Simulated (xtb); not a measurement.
xtb input (GFN-FF):

```bash
xtb mol.xyz --gfnff --opt tight --chrg 0 --uhf 1
```
mol.xyz:
```
3

N      0.00073453    -0.00649234     0.32080948
O      0.02743334     1.09989995    -0.11821611
O     -0.02807606    -1.09421916    -0.16249219
```

Output:

```
-----------------------------------------------------------
     |                   =====================                   |
     |                           x T B                           |
     |                   =====================                   |
     |                         S. Grimme                         |
     |          Mulliken Center for Theoretical Chemistry        |
     |                    University of Bonn                     |
      -----------------------------------------------------------

   xtb is free software: you can redistribute it and/or modify it under
   the terms of the GNU Lesser General Public License as published by
   the Free Software Foundation, either version 3 of the License, or
   (at your option) any later version.

   xtb is distributed in the hope that it will be useful,
   but WITHOUT ANY WARRANTY; without even the implied warranty of
   MERCHANTABILITY or FITNESS FOR A PARTICULAR PURPOSE.  See the
   GNU Lesser General Public License for more details.

   Cite this work as:
   * C. Bannwarth, E. Caldeweyher, S. Ehlert, A. Hansen, P. Pracht,
     J. Seibert, S. Spicher, S. Grimme, WIREs Comput. Mol. Sci., 2020, 11,
     e01493. DOI: 10.1002/wcms.1493

   for GFN2-xTB:
   * C. Bannwarth, S. Ehlert and S. Grimme., J. Chem. Theory Comput., 2019,
     15, 1652-1671. DOI: 10.1021/acs.jctc.8b01176
   for GFN1-xTB:
   * S. Grimme, C. Bannwarth, P. Shushkov, J. Chem. Theory Comput., 2017,
     13, 1989-2009. DOI: 10.1021/acs.jctc.7b00118
   for GFN0-xTB:
   * P. Pracht, E. Caldeweyher, S. Ehlert, S. Grimme, ChemRxiv, 2019, preprint.
     DOI: 10.26434/chemrxiv.8326202.v1
   for GFN-FF:
   * S. Spicher and S. Grimme, Angew. Chem. Int. Ed., 2020, 59, 15665-15673.
     DOI: 10.1002/anie.202004239

   for ALPB and GBSA implicit solvation:
   * S. Ehlert, M. Stahn, S. Spicher, S. Grimme, J. Chem. Theory Comput.,
     2021, 17, 4250-4261. DOI: 10.1021/acs.jctc.1c00471

   for ddCOSMO and CPCM-X implicit solvation:
   * M. Stahn, S. Ehlert, S. Grimme, J. Phys. Chem. A,
     2023, XX, XXXX-XXXX. DOI: 10.1021/acs.jpca.3c04382

   for DFT-D4:
   * E. Caldeweyher, C. Bannwarth and S. Grimme, J. Chem. Phys., 2017,
     147, 034112. DOI: 10.1063/1.4993215
   * E. Caldeweyher, S. Ehlert, A. Hansen, H. Neugebauer, S. Spicher,
     C. Bannwarth and S. Grimme, J. Chem. Phys., 2019, 150, 154122.
     DOI: 10.1063/1.5090222
   * E. Caldeweyher, J.-M. Mewes, S. Ehlert and S. Grimme, Phys. Chem. Chem. Phys.
     2020, 22, 8499-8512. DOI: 10.1039/D0CP00502A

   for sTDA-xTB:
   * S. Grimme and C. Bannwarth, J. Chem. Phys., 2016, 145, 054103.
     DOI: 10.1063/1.4959605

   in the mass-spec context:
   * V. Asgeirsson, C. Bauer and S. Grimme, Chem. Sci., 2017, 8, 4879.
[...]
.............................. CYCLE    6 ..............................
........................................................................
     iter. time                 ...        0 min,  0.000 sec
 * total energy  :    -0.4277266 Eh     change       -0.5673094E-04 Eh
   gradient norm :     0.0010612 Eh/α   predicted    -0.6586336E-04 (  16.10%)
   displ. norm   :     0.0034090 α      lambda       -0.1943162E-05
   maximum displ.:     0.0034072 α      in ANC's #1, #2, #3, ...

........................................................................
.............................. CYCLE    7 ..............................
........................................................................
     iter. time                 ...        0 min,  0.000 sec
 * total energy  :    -0.4277274 Eh     change       -0.7751530E-06 Eh
   gradient norm :     0.0005068 Eh/α   predicted    -0.9709502E-06 (  25.26%)
   displ. norm   :     0.0010693 α      lambda       -0.2917926E-06
   maximum displ.:     0.0010693 α      in ANC's #1, #2, #3, ...

   *** GEOMETRY OPTIMIZATION CONVERGED AFTER 7 ITERATIONS ***

------------------------------------------------------------------------
 total energy gain   :        -0.0149872 Eh       -9.4046 kcal/mol
 total RMSD          :         0.2060593 a0        0.1090 Å
 total power (kW/mol):        -5.6212805 (step)********** (real)
------------------------------------------------------------------------

 ANCopt (total)                0 d,  0 h,  0 min,  0.001 sec
 optimizer setup                ...        0 min,  0.000 sec ( 15.672%)
 model hessian                  ...        0 min,  0.000 sec (  7.200%)
 ANC generation                 ...        0 min,  0.000 sec (  5.755%)
 coordinate transformation      ...        0 min,  0.000 sec (  2.127%)
 single point calculation       ...        0 min,  0.000 sec ( 16.568%)
 optimization log               ...        0 min,  0.000 sec ( 13.850%)
 hessian update                 ...        0 min,  0.000 sec (  1.121%)
 rational function              ...        0 min,  0.000 sec ( 15.570%)

================
 final structure:
================
3
 xtb: 6.7.1 (edcfbbe)
N            0.00102640810548       -0.00907217161279        0.44828823547935
O            0.02538808781794        1.02611574799000       -0.18347044046024
O           -0.02632268592342       -1.01785512637721       -0.22471661501912
Note: The following floating-point exceptions are signalling: IEEE_UNDERFLOW_FLAG IEEE_DENORMAL
normal termination of xtb

 Bond Distances (Angstroems)
 ---------------------------
N1-O2=1.2130         N1-O3=1.2130         O2-N1=1.2130         O3-N1=1.2130
 O  N  Rav=1.2130 sigma=0.0000  Rmin=1.2130  Rmax=1.2130     2

 selected bond angles (degree)
 --------------------
O3-N1-O2=114.91

 selected dihedral angles (degree)
 ---------------------------------

           -------------------------------------------------
          |                Final Singlepoint                |
           -------------------------------------------------
         :::::::::::::::::::::::::::::::::::::::::::::::::::::
         ::                     SUMMARY                     ::
         :::::::::::::::::::::::::::::::::::::::::::::::::::::
         :: total energy              -0.427727384531 Eh    ::
         :: gradient norm              0.000506798524 Eh/a0 ::
         ::.................................................::
         :: bond energy               -0.434044386976 Eh    ::
         :: angle energy               0.004793065393 Eh    ::
         :: torsion energy             0.000000000000 Eh    ::
         :: repulsion energy           0.034388386186 Eh    ::
         :: electrostat energy        -0.032384533424 Eh    ::
         :: dispersion energy         -0.000479915711 Eh    ::
         :: HB energy                  0.000000000000 Eh    ::
         :: XB energy                  0.000000000000 Eh    ::
         :: bonded atm energy          0.000000000000 Eh    ::
         :: external energy            0.000000000000 Eh    ::
         :: add. restraining           0.000000000000 Eh    ::
         :: total charge               0.000000000000 e     ::
         :::::::::::::::::::::::::::::::::::::::::::::::::::::

           -------------------------------------------------
          |                Property Printout                |
           -------------------------------------------------

molecular dipole:
                 x           y           z       tot (Debye)
 q only:        0.001      -0.012       0.572       1.454
           -------------------------------------------------
          |                Geometry Summary                 |
           -------------------------------------------------

      molecular mass/u    :       46.0055130
   center of mass at/Å    :       -0.0000125       0.0001107      -0.0054713
  moments of inertia/u·Å² :        0.4148047E+01   0.3345630E+02   0.3760435E+02
rotational constants/cm⁻¹ :        0.4063992E+01   0.5038702E+00   0.4482895E+00

optimized geometry written to: xtbopt.xyz

           -------------------------------------------------
          | TOTAL ENERGY               -0.427727384531 Eh   |
          | GRADIENT NORM               0.000506798524 Eh/α |
           -------------------------------------------------
########################################################################
[WARNING] Runtime exception occurred
-1- gfnff_setup: Could not read topology file.
########################################################################

------------------------------------------------------------------------
------------------------------------------------------------------------
 total:
 SCF:
 ANC optimizer:
```
